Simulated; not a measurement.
**Si₂H₄ (triplet): correlated methods under varied settings at distance Si1–H5 along a hydrogen transfer = 2.212 Å**

What do other methods and options give for Si₂H₄ (triplet) at this geometry, and how long do they take?

Computed with an electronic-structure code, Gaussian basis. Level: the settings change from run to run.

10 further runs of the same task are left out: 10 that didn't finish.

## Step 1: What is computed

The geometry derives from fragments relaxed apart (PBE0/def2-TZVP) and kept rigid, so it is no stationary point. A hydrogen atom is moved between rigid fragments.

6 atoms, charge 0, spin multiplicity 3.

Atoms are counted from 1 here; the program's logs count them from 0.

Bond lengths: Si1–H2 1.485 Å, Si1–H3 1.485 Å, Si1–H4 1.485 Å, H5–Si6 1.561 Å. Angles: H2–Si1–H3 109.5°, H2–Si1–H4 109.5°, H3–Si1–H4 109.5°.

Geometry (Å):

| atom | x (Å) | y (Å) | z (Å) |
| --- | --- | --- | --- |
| Si1 | -1.7723 | 0.0000 | 0.0000 |
| H2 | -2.2672 | 1.3997 | 0.0000 |
| H3 | -2.2672 | -0.6999 | 1.2122 |
| H4 | -2.2672 | -0.6999 | -1.2122 |
| H5 | 0.4397 | 0.0000 | 0.0000 |
| Si6 | 2.0007 | 0.0000 | 0.0000 |

## Step 2: NEVPT4(SD)(12,8)/STO-3G

in.yaml reads:

```yaml
crystal:
  periodic: [false, false, false]
  atoms:
    - {symbol: Si, position_ang: [-1.772340, 0.000000, 0.000000]}
    - {symbol: H, position_ang: [-2.267212, 1.399708, 0.000000]}
    - {symbol: H, position_ang: [-2.267211, -0.699854, 1.212183]}
    - {symbol: H, position_ang: [-2.267212, -0.699854, -1.212182]}
    - {symbol: H, position_ang: [0.439660, 0.000000, 0.000000]}
    - {symbol: Si, position_ang: [2.000660, 0.000000, 0.000000]}
basis:
  gaussian: {orbitals: STO-3G}
magnetization: {spin_polarized: false, initial_magnetization: 2}
correlation: {method: fic_nevpt4_sd, electrons: outside_noble_gas, active_space: {window: {electrons: 12, orbitals: 8}, states: [{multiplicity: 3, weights: [1, 1]}, {multiplicity: 5, weights: [1]}]}}
```

On the command line:

```bash
> dft run in.yaml --threads 1 --pin off --events-out ev --progress --plain --max-ram 2393MiB
```

The program printed:

```text
Functional definition: HF
  name "HF"
  cite "Fock, Z. Phys. 61, 126 (1930) doi:10.1007/BF01340294"
  parent pbe
  exchange = exact_x
  correlation = 0
357 factors; integrals over basis functions are off by at most 2.8e-8 eV
mean field evaluation 1: about -15600.3886 eV, gradient 6.0e0 eV
mean field evaluation 2: about -15600.4046 eV, gradient 6.0e0 eV
mean field evaluation 4: about -15600.9154 eV, gradient 3.0e-1 eV
mean field evaluation 8: about -15600.9166 eV, gradient 7.5e-5 eV
mean field evaluation 16: about -15598.7312 eV, gradient 2.1e0 eV
mean field evaluation 32: about -15600.9165 eV, gradient 2.8e-1 eV
mean field evaluation 64: about -15600.9166 eV, gradient 1.9e-6 eV
mean field -15600.91657470 eV, -573.3231094393 hartree, gradient 5.8e-7 eV, S^2 2.000000; 6 other end points of the search recorded, 0 dependent functions left out
reference -15600.91657470 eV, -573.3231094393 hartree; 17, 15 occupied and 5, 7 virtual orbitals, 357 factors
state -15601.28996350 eV, -573.3368312245 hartree
state -15601.28996350 eV, -573.3368312245 hartree
state -15601.28996350 eV, -573.3368312245 hartree; corrected -15603.21202920 eV, -573.4074658360 hartree
state -15601.28996350 eV, -573.3368312245 hartree; corrected -15603.21202920 eV, -573.4074658360 hartree
state -15599.08399363 eV, -573.2557633271 hartree
state -15599.08399363 eV, -573.2557633271 hartree; corrected -15601.03504754 eV, -573.3274632356 hartree
Total energy: -15602.48636864 eV, -573.3807983025 hartree
```

Wall time 1.7 s (1 thread of Arm Neoverse V2, shared host).

From the report: 400 determinants; active occupations (of the averaged states) 2.00, 2.00, 2.00, 2.00, 1.64, 1.00, 0.68, 0.68.

## Step 3: CCSD on ROHF/STO-3G

in.yaml, as its differences from that of step 2:

```diff
@@ -12,2 +12,3 @@
 magnetization: {spin_polarized: false, initial_magnetization: 2}
-correlation: {method: fic_nevpt4_sd, electrons: outside_noble_gas, active_space: {window: {electrons: 12, orbitals: 8}, states: [{multiplicity: 3, weights: [1, 1]}, {multiplicity: 5, weights: [1]}]}}
+correlation: {method: ccsd, electrons: valence}
+output: {forces: true}
```

Launched as before.

The program printed (excerpt; [...] marks lines left out):

```text
Functional definition: HF
  name "HF"
  cite "Fock, Z. Phys. 61, 126 (1930) doi:10.1007/BF01340294"
  parent pbe
[...]
234 factors; integrals over basis functions are off by at most 3.2e-5 eV
[...]
mean field -15600.91642927 eV, -573.3231040949 hartree, gradient 6.2e-7 eV, S^2 2.000000; 8 other end points of the search recorded, 0 dependent functions left out
[...]
determinant -15600.91642927 eV, -573.3231040949 hartree, with singles and doubles -15603.44364184 eV, -573.4159774436 hartree
determinant -15598.49208246 eV, -573.2340109928 hartree, with singles and doubles -15602.08052729 eV, -573.3658839078 hartree
10 core orbitals not correlated: weight in the atoms' cores, before any rotation towards them, 1.000 or more for the frozen orbitals, at most 0.000 for the correlated occupied ones
reference -15600.91642927 eV, -573.3231040949 hartree; 7, 5 occupied and 5, 7 virtual orbitals, 234 factors
second order -1.57558265 eV of doubles, -0.02800133 eV of singles
cycle   1  -2.52750069 eV  change   -2.9e-4 eV  update   2.6e-4
[...]
cycle   5  -2.52776008 eV  change   3.2e-10 eV  update  6.7e-10
[...]
Total energy: -15603.44418935 eV, -573.4159975644 hartree
Atom 0 at    -1.772340     0.000000     0.000000 Å, force    -0.270978     0.001038     0.000000 eV/Å
Atom 1 at    -2.267212     1.399708     0.000000 Å, force     0.040528    -0.785995     0.000000 eV/Å
Atom 2 at    -2.267211    -0.699854     1.212183 Å, force     0.042710     0.392896    -0.679123 eV/Å
Atom 3 at    -2.267212    -0.699854    -1.212182 Å, force     0.042711     0.392897     0.679123 eV/Å
Atom 4 at     0.439660     0.000000     0.000000 Å, force     0.396888    -0.000001    -0.000000 eV/Å
Atom 5 at     2.000660     0.000000     0.000000 Å, force    -0.251859    -0.000836     0.000000 eV/Å
Dipole moment:     0.288534     0.000146    -0.000000 e Å
```

It took 0.69 s on 1 thread of Arm Neoverse V2, shared host.

From the report: correlation -2.5278 eV; T1 0.015; largest double amplitude 0.08.

## Step 4: BCCD(T) on UHF/cc-pVDZ

in.yaml, as its differences from that of step 3:

```diff
@@ -10,5 +10,6 @@
 basis:
-  gaussian: {orbitals: STO-3G}
-magnetization: {spin_polarized: false, initial_magnetization: 2}
-correlation: {method: ccsd, electrons: valence}
+  gaussian: {orbitals: cc-pVDZ}
+magnetization: {spin_polarized: true, initial_magnetization: 2}
+correlation: {method: bccd_t, electrons: valence}
+scf: {lower_state_search: off}
 output: {forces: true}
```

Launched as before.

The program printed (excerpt; [...] marks lines left out):

```text
Functional definition: HF
  name "HF"
  cite "Fock, Z. Phys. 61, 126 (1930) doi:10.1007/BF01340294"
  parent pbe
[...]
540 factors; integrals over basis functions are off by at most 1.3e-3 eV
[...]
mean field -15783.64939050 eV, -580.0384165592 hartree, gradient 2.8e-10 eV, S^2 2.079088; 1 other end points of the search recorded, 0 dependent functions left out
10 core orbitals not correlated: weight in the atoms' cores, before any rotation towards them, 1.000 or more for the frozen orbitals, at most 0.000 for the correlated occupied ones
reference -15783.64939050 eV, -580.0384165592 hartree; 7, 5 occupied and 39, 41 virtual orbitals, 540 factors
second order -4.52444746 eV of doubles, -0.00000000 eV of singles
cycle   1  -5.50153974 eV  change   -9.8e-1 eV  update   8.4e-2
[...]
cycle   7  -5.93444950 eV  change   4.6e-11 eV  update   1.5e-9
perturbative correction -0.13714762 eV, -0.0050400821 hartree
[...]
WARN: the results are in doubt because the forces break the atoms' symmetry
Total energy: -15789.72098762 eV, -580.2615436379 hartree
Atom 0 at    -1.772340     0.000000     0.000000 Å, force    -0.139299     0.008015     0.013870 eV/Å
Atom 1 at    -2.267212     1.399708     0.000000 Å, force    -0.047109     0.216700    -0.002339 eV/Å
Atom 2 at    -2.267211    -0.699854     1.212183 Å, force    -0.047110    -0.110379     0.186504 eV/Å
Atom 3 at    -2.267212    -0.699854    -1.212182 Å, force    -0.041106    -0.112260    -0.194439 eV/Å
Atom 4 at     0.439660     0.000000     0.000000 Å, force    -0.326514    -0.000445    -0.000771 eV/Å
Atom 5 at     2.000660     0.000000     0.000000 Å, force     0.601138    -0.001631    -0.002824 eV/Å
Dipole moment:     0.187232    -0.000140    -0.000243 e Å
In doubt: the forces break the atoms' symmetry
Checks for a lower state left out: starts, cluster_reference, orbital_swaps, neighbouring_geometries, increment
```

Wall time 17 s (1 thread of Arm Neoverse V2, shared host); peak memory 0.31 GiB.

From the report: ⟨S²⟩ of the determinant 2.079 (pure triplet: 2.00); correlation -6.0716 eV; largest double amplitude 0.07. Mind the lines of doubt at the end of the log.

## Step 5: BCCD on UHF/cc-pVDZ

in.yaml, as its differences from that of step 4:

```diff
@@ -12,4 +12,4 @@
 magnetization: {spin_polarized: true, initial_magnetization: 2}
-correlation: {method: bccd_t, electrons: valence}
-scf: {lower_state_search: off}
+correlation: {method: bccd, electrons: outside_noble_gas}
+scf: {lower_state_search: full}
 output: {forces: true}
```

Same command.

The program printed (excerpt; [...] marks lines left out):

```text
Functional definition: HF
  name "HF"
  cite "Fock, Z. Phys. 61, 126 (1930) doi:10.1007/BF01340294"
  parent pbe
[...]
540 factors; integrals over basis functions are off by at most 1.3e-3 eV
[...]
mean field -15783.64939050 eV, -580.0384165592 hartree, gradient 2.8e-10 eV, S^2 2.079088; 24 other end points of the search recorded, 0 dependent functions left out
determinant -15783.64939050 eV, -580.0384165592 hartree, with singles and doubles -15789.58077611 eV, -580.2563909600 hartree
determinant -15783.64732810 eV, -580.0383407673 hartree, with singles and doubles -15789.59067950 eV, -580.2567549025 hartree
determinant -15783.25220102 eV, -580.0238201150 hartree, with singles and doubles -15789.12118019 eV, -580.2395011211 hartree
determinant -15782.91441436 eV, -580.0114066840 hartree, with singles and doubles -15789.14861745 eV, -580.2405094220 hartree
[...]
reference -15783.64732810 eV, -580.0383407673 hartree; 7, 5 occupied and 39, 41 virtual orbitals, 540 factors
second order -4.56205565 eV of doubles, -0.00000000 eV of singles
cycle   1  -5.93875918 eV  change    4.4e-3 eV  update   4.0e-3
[...]
cycle  10  -5.93656387 eV  change    2.8e-7 eV  update   8.4e-7
[...]
Total energy: -15789.58389197 eV, -580.2565054655 hartree
Atom 0 at    -1.772340     0.000000     0.000000 Å, force    -0.212086     0.015160     0.000000 eV/Å
Atom 1 at    -2.267212     1.399708     0.000000 Å, force    -0.039003     0.193656    -0.000000 eV/Å
Atom 2 at    -2.267211    -0.699854     1.212183 Å, force    -0.033241    -0.102516     0.173296 eV/Å
Atom 3 at    -2.267212    -0.699854    -1.212182 Å, force    -0.033241    -0.102516    -0.173296 eV/Å
Atom 4 at     0.439660     0.000000     0.000000 Å, force    -0.243131    -0.000376     0.000000 eV/Å
Atom 5 at     2.000660     0.000000     0.000000 Å, force     0.560701    -0.003409    -0.000000 eV/Å
Dipole moment:     0.181986    -0.000282    -0.000000 e Å
```

Wall time 28 s (1 thread of Arm Neoverse V2, shared host).

From the report: ⟨S²⟩ of the determinant 2.025 (pure triplet: 2.00); correlation -5.9366 eV; largest double amplitude 0.07.

## Step 6: CCSD on UHF/cc-pVDZ

in.yaml, as its differences from that of step 5:

```diff
@@ -10,6 +10,5 @@
 basis:
-  gaussian: {orbitals: cc-pVDZ}
+  gaussian: {orbitals: cc-pVDZ, point_charges: [{charge: 1.00, position_ang: [6.979, 0.975, 0.239]}]}
 magnetization: {spin_polarized: true, initial_magnetization: 2}
-correlation: {method: bccd, electrons: outside_noble_gas}
-scf: {lower_state_search: full}
-output: {forces: true}
+correlation: {method: ccsd, electrons: valence}
+scf: {omitted_lower_state_checks: [cluster_reference]}
```

The command is unchanged.

The program printed (excerpt; [...] marks lines left out):

```text
Functional definition: HF
  name "HF"
  cite "Fock, Z. Phys. 61, 126 (1930) doi:10.1007/BF01340294"
  parent pbe
[...]
540 factors; integrals over basis functions are off by at most 1.3e-3 eV
[...]
mean field -15783.77051104 eV, -580.0428676568 hartree, gradient 4.6e-9 eV, S^2 2.045431; 14 other end points of the search recorded, 0 dependent functions left out
10 core orbitals not correlated: weight in the atoms' cores, before any rotation towards them, 1.000 or more for the frozen orbitals, at most 0.000 for the correlated occupied ones
reference -15783.77051104 eV, -580.0428676568 hartree; 7, 5 occupied and 39, 41 virtual orbitals, 540 factors
second order -4.52470640 eV of doubles, -0.00000000 eV of singles
cycle   1  -5.47946030 eV  change   -9.5e-1 eV  update   8.2e-2
[...]
cycle  29  -5.90775565 eV  change    2.6e-6 eV  update   1.3e-5
Total energy: -15789.67826669 eV, -580.2599736724 hartree
Checks for a lower state left out: cluster_reference
```

Run time: 6.5 s. Hardware: 1 thread of Arm Neoverse V2, shared host.

From the report: ⟨S²⟩ of the determinant 2.045 (pure triplet: 2.00); correlation -5.9078 eV; T1 0.026; largest double amplitude 0.07.

## Step 7: MP2 on UHF/cc-pVDZ

in.yaml, as its differences from that of step 6:

```diff
@@ -10,5 +10,5 @@
 basis:
-  gaussian: {orbitals: cc-pVDZ, point_charges: [{charge: 1.00, position_ang: [6.979, 0.975, 0.239]}]}
+  gaussian: {orbitals: cc-pVDZ}
 magnetization: {spin_polarized: true, initial_magnetization: 2}
-correlation: {method: ccsd, electrons: valence}
-scf: {omitted_lower_state_checks: [cluster_reference]}
+correlation: {method: mp2, electrons: outside_noble_gas}
+accuracy: high
```

Launched as before.

The program printed (excerpt; [...] marks lines left out):

```text
Functional definition: HF
  name "HF"
  cite "Fock, Z. Phys. 61, 126 (1930) doi:10.1007/BF01340294"
  parent pbe
[...]
1212 factors; integrals over basis functions are off by at most 3.6e-9 eV
[...]
mean field -15783.64944254 eV, -580.0384184714 hartree, gradient 2.6e-8 eV, S^2 2.079094; 12 other end points of the search recorded, 0 dependent functions left out
10 core orbitals not correlated: weight in the atoms' cores, before any rotation towards them, 1.000 or more for the frozen orbitals, at most 0.000 for the correlated occupied ones
reference -15783.64944254 eV, -580.0384184714 hartree; 7, 5 occupied and 39, 41 virtual orbitals, 1212 factors
second order -4.52448748 eV of doubles, -0.00000000 eV of singles
Total energy: -15788.17393002 eV, -580.2046903195 hartree
```

Run time: 15 s. Hardware: 1 thread of Arm Neoverse V2, shared host.

From the report: ⟨S²⟩ of the determinant 2.079 (pure triplet: 2.00).

## Step 8: BCCD on ROHF/6-31G

in.yaml, as its differences from that of step 7:

```diff
@@ -10,5 +10,6 @@
 basis:
-  gaussian: {orbitals: cc-pVDZ}
-magnetization: {spin_polarized: true, initial_magnetization: 2}
-correlation: {method: mp2, electrons: outside_noble_gas}
+  gaussian: {orbitals: 6-31G}
+magnetization: {spin_polarized: false, initial_magnetization: 2}
+correlation: {method: bccd, electrons: outside_noble_gas}
 accuracy: high
+scf: {lower_state_search: off}
```

Launched as before.

The program printed (excerpt; [...] marks lines left out):

```text
Functional definition: HF
  name "HF"
  cite "Fock, Z. Phys. 61, 126 (1930) doi:10.1007/BF01340294"
  parent pbe
[...]
766 factors; integrals over basis functions are off by at most 3.3e-9 eV
[...]
mean field -15781.07688721 eV, -579.9438788070 hartree, gradient 1.9e-8 eV, S^2 2.000000; 0 other end points of the search recorded, 0 dependent functions left out
10 core orbitals not correlated: weight in the atoms' cores, before any rotation towards them, 1.000 or more for the frozen orbitals, at most 0.000 for the correlated occupied ones
reference -15781.07688721 eV, -579.9438788070 hartree; 7, 5 occupied and 17, 19 virtual orbitals, 766 factors
second order -2.26204655 eV of doubles, -0.04491669 eV of singles
cycle   1  -2.94328296 eV  change   -6.3e-1 eV  update   7.5e-2
[...]
cycle  21  -3.27661025 eV  change  -5.5e-10 eV  update   1.5e-9
Total energy: -15784.35349747 eV, -580.0642920128 hartree
Checks for a lower state left out: stability, starts, cluster_reference, orbital_swaps, neighbouring_geometries, increment
```

Wall time 0.96 s (1 thread of Arm Neoverse V2, shared host).

From the report: correlation -3.2766 eV; largest double amplitude 0.07.

## Step 9: All runs side by side

Where basis and cores are those of an earlier UCCSDT(Q)/cc-pVDZ run (-15789.7607 eV), and the state is the same kind, the miss against it is given. † marks a result that the program doubts.

```
                                           level         correlated  functions  energy (eV)  from UCCSDT(Q) (meV)    time
NEVPT4(SD)(12,8)/STO-3G (mean of several states)  outside noble gas         22  -15602.4864                         1.7 s
                             CCSD on ROHF/STO-3G            valence         22  -15603.4442                        0.69 s
                        BCCD(T) on UHF/cc-pVDZ †            valence         56  -15789.7210                  39.7    17 s
                             BCCD on UHF/cc-pVDZ  outside noble gas         56  -15789.5839                 176.8    28 s
     CCSD on UHF/cc-pVDZ (beside a point charge)            valence         56  -15789.6783                         6.5 s
                              MP2 on UHF/cc-pVDZ  outside noble gas         56  -15788.1739                1586.8    15 s
                              BCCD on ROHF/6-31G  outside noble gas         34  -15784.3535                        0.96 s
```

## Step 10: Outcome

| quantity | value |
| --- | --- |
| runs | 7 |
| quickest | CCSD on ROHF/STO-3G, 0.69 s |
| slowest | BCCD on UHF/cc-pVDZ, 28 s |

In words: Total energies in different bases, with other cores or another treatment of relativity can't be set against each other. BCCD on UHF/cc-pVDZ took 41 times as long as CCSD on ROHF/STO-3G; the jobs differ in more than the method. Among the correlated runs with a miss given, it spans +40 to +1587 meV.
